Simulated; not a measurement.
In the unnamed program at the LDA level (PAW), Ba in the bcc (W type) structure (Im-3m) relaxes to a = 4.751 Å.

Electronic character: metallic (no gap).

Measured, for comparison: a (Å) 4.995 [static lattice; 0 K; as given in Gábor I. Csonka, John P. Perdew, Adrienn Ruzsinszky et al., Physical Review B (2009), arXiv:0903.4037] against 4.751. The calculation is for a static lattice.

The LDA relaxation kept the symmetry of its start. The volume lies 14 % below the measured one (static lattice; 0 K; as given in Gábor I. Csonka, John P. Perdew, Adrienn Ruzsinszky et al., Physical Review B (2009), arXiv:0903.4037). Spin–orbit coupling is left out wherever it is not named.

Potentials: the later of the program's two PAW sets.
